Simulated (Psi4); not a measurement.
H$_{3}$Si (SMILES [SiH3-]), charge -1, singlet, at the geometry of the source list (a gas-phase anion, which may not be bound at this level); R2SCAN/def2-SV(P) (Psi4).

The Psi4 input:
```
memory 2 GB

molecule {
-1 1
Si    0.21403400    0.21403400    0.21403400
H    -0.64210100   -0.64210100    1.07016900
H    -0.64210100    1.07016900   -0.64210100
H     1.07016900   -0.64210100   -0.64210100
}

set {
  basis def2-sv(p)
  guess sap
}

energy('r2scan')
print_variables()
```

What the program printed (banner, timings and long lists left out):

```
   => Loading Basis Set <=

    Name: DEF2-SV(P)
    Role: ORBITAL
    Keyword: BASIS

         ---------------------------------------------------------
                                   SCF
               by Justin Turney, Rob Parrish, Andy Simmonett
                          and Daniel G. A. Smith
                              RKS Reference
         ---------------------------------------------------------

  ==> Geometry <==

    Molecular point group: cs
    Full point group: C3

    Geometry (in Angstrom), charge = -1, multiplicity = 1:

       Center              X                  Y                   Z               Mass
    ------------   -----------------  -----------------  -----------------  -----------------
         SI           0.039361810888    -0.027833003399     0.000000000000    27.976926534650
         H            0.039361810888     0.828301996601     1.210757728222     1.007825032230
         H            0.039361810888     0.828301996601    -1.210757728222     1.007825032230
         H           -1.171395917334    -0.883968003399     0.000000000000     1.007825032230

  Running in cs symmetry.

  Rotational constants: A =      4.65492  B =      4.65492  C =      2.85257 [cm^-1]
  Rotational constants: A = 139550.89510  B = 139550.89510  C =  85518.00625 [MHz]
  Nuclear repulsion =   15.643727452333430

  Charge       = -1
  Multiplicity = 1
  Electrons    = 18
  Nalpha       = 9
  Nbeta        = 9

  ==> Algorithm <==

  SCF Algorithm Type is DF.
  DIIS enabled.
  MOM disabled.
  Fractional occupation disabled.
  Guess Type is SAP.
  Energy threshold   = 1.00e-06
  Density threshold  = 1.00e-06
  Integral threshold = 1.00e-12

  ==> Primary Basis <==

  Basis Set: DEF2-SV(P)
    Blend: DEF2-SV(P)
    Number of shells: 14
    Number of basis functions: 24
    Number of Cartesian functions: 25
    Spherical Harmonics?: true
    Max angular momentum: 2

  ==> DFT Potential <==

   => LibXC <=

    Version 7.1.2
    S. Lehtola, C. Steigemann, M. J. T. Oliveira, and M. A. L. Marques,  SoftwareX 7, 1–5 (2018) (10.1016/j.softx.2017.11.002)

   => Composite Functional: R2SCAN <=

    r2SCAN Meta-GGA XC Functional  (0.1021/acs.jpclett.0c02405)
    J. W. Furness, A. D. Kaplan, J. Ning, J. P. Perdew, J. Sun  J. Phys. Chem. Lett.  11, 8208–8215, 2020

    Deriv               =              1
    GGA                 =           TRUE
    Meta                =           TRUE

    Exchange Hybrid     =          FALSE
    MP2 Hybrid          =          FALSE

   => Exchange Functionals <=

    1.0000   XC_MGGA_X_R2SCAN

   => Correlation Functionals <=

    1.0000   XC_MGGA_C_R2SCAN

   => LibXC Density Thresholds  <==

    XC_MGGA_C_R2SCAN:  1.00E-15
    XC_MGGA_X_R2SCAN:  1.00E-11

   => Molecular Quadrature <=

    Radial Scheme          =       TREUTLER
    Pruning Scheme         =           NONE
    Nuclear Scheme         =       TREUTLER

    Blocking Scheme        =         OCTREE
    BS radius alpha        =              1
    Pruning alpha          =              1
    Radial Points          =             75
    Spherical Points       =            302
    Total Points           =          87276
    Total Blocks           =            700
    Max Points             =            256
    Max Functions          =             24
    Weights Tolerance      =       1.00E-15

   => Loading Basis Set <=

    Name: (DEF2-SV(P) AUX)
    Role: JKFIT
    Keyword: DF_BASIS_SCF

  ==> Integral Setup <==

  SCF_SUBTYPE=INCORE selected. In-core MEM_DF algorithm will be used.
  Using in-core AOs.

  ==> MemDFJK: Density-Fitted J/K Matrices <==

    J tasked:                   Yes
    K tasked:                    No
    wK tasked:                   No
    Algorithm:                 Core
    Schwarz Cutoff:           1E-12
    Mask sparsity (%):       0.0000
    Fitting Condition:        1E-10

   => Auxiliary Basis Set <=

  Basis Set: (DEF2-SV(P) AUX)
    Blend: DEF2-UNIVERSAL-JKFIT
    Number of shells: 56
[...]
  Reciprocal condition number of the overlap matrix is 5.4351808392E-03.
    Using symmetric orthogonalization.

  ==> Pre-Iterations <==

  SCF Guess: Superposition of Atomic Potentials (doi:10.1021/acs.jctc.8b01089).

  ==> SAP guess <==

   => Molecular Quadrature <=

    Radial Scheme          =       TREUTLER
    Pruning Scheme         =           NONE
    Nuclear Scheme         =       TREUTLER

    Blocking Scheme        =         OCTREE
    BS radius alpha        =              1
    Pruning alpha          =              1
    Radial Points          =             75
    Spherical Points       =            302
    Total Points           =          87276
    Total Blocks           =            700
    Max Points             =            256
    Max Functions          =             24
    Weights Tolerance      =       1.00E-15

   -------------------------------------------------------
    Irrep   Nso     Nmo     Nalpha   Nbeta   Ndocc  Nsocc
   -------------------------------------------------------
     A'        17      17       7       7       7       0
     A"         7       7       2       2       2       0
   -------------------------------------------------------
    Total      24      24       9       9       9       0
   -------------------------------------------------------

  ==> Iterations <==

                           Total Energy        Delta E     RMS |[F,P]|

   @DF-RKS iter   1:  -290.84979011014690   -2.90850e+02   2.73692e-02 DIIS/ADIIS
   @DF-RKS iter   2:  -290.98992400391558   -1.40134e-01   2.07649e-02 DIIS/ADIIS
   @DF-RKS iter   3:  -291.11312618617399   -1.23202e-01   1.77829e-03 DIIS/ADIIS
   @DF-RKS iter   4:  -291.11386220250353   -7.36016e-04   3.92424e-04 DIIS/ADIIS
   @DF-RKS iter   5:  -291.11391337543927   -5.11729e-05   2.83432e-05 DIIS
   @DF-RKS iter   6:  -291.11391365902938   -2.83590e-07   5.52015e-06 DIIS
   @DF-RKS iter   7:  -291.11391367222325   -1.31939e-08   8.85647e-07 DIIS
  Energy and wave function converged.

  ==> Post-Iterations <==

   Electrons on quadrature grid:
      Ntotal   =   17.9999984246 ; deviation = -1.575e-06

    Orbital Energies [Eh]
    ---------------------

    Doubly Occupied:

[...]
    Virtual:

[...]
    Final Occupation by Irrep:
             Ap   App
    DOCC [     7,    2 ]
    NA   [     7,    2 ]
    NB   [     7,    2 ]

  @DF-RKS Final Energy:  -291.11391367222325

   => Energetics <=

    Nuclear Repulsion Energy =             15.6437274523334295
    One-Electron Energy =                -438.3233367262984075
    Two-Electron Energy =                 153.7258560074546949
    DFT Exchange-Correlation Energy =     -22.1601604057130004
    Empirical Dispersion Energy =           0.0000000000000000
    VV10 Nonlocal Energy =                  0.0000000000000000
    Total Energy =                       -291.1139136722232479

Computation Completed

Properties will be evaluated at   0.000000,   0.000000,   0.000000 [a0]

Properties computed using the SCF density matrix

 Multipole Moments:

 ------------------------------------------------------------------------------------
     Multipole            Electronic (a.u.)      Nuclear  (a.u.)        Total (a.u.)
 ------------------------------------------------------------------------------------

 L = 1.  Multiply by 2.5417464519 to convert [e a0] to [Debye]
 Dipole X            :          0.5945847           -1.0234888           -0.4289040
 Dipole Y            :         -0.4204588            0.7237159            0.3032571
 Dipole Z            :          0.0000000            0.0000000            0.0000000
 Magnitude           :                                                    0.5252842

 ------------------------------------------------------------------------------------

  Variable Map:
  ----------------------------------------------------------------------------
[...]
  Array Variable Map:
  ----------------------------------------------------------------------------
[...]
[...]
```
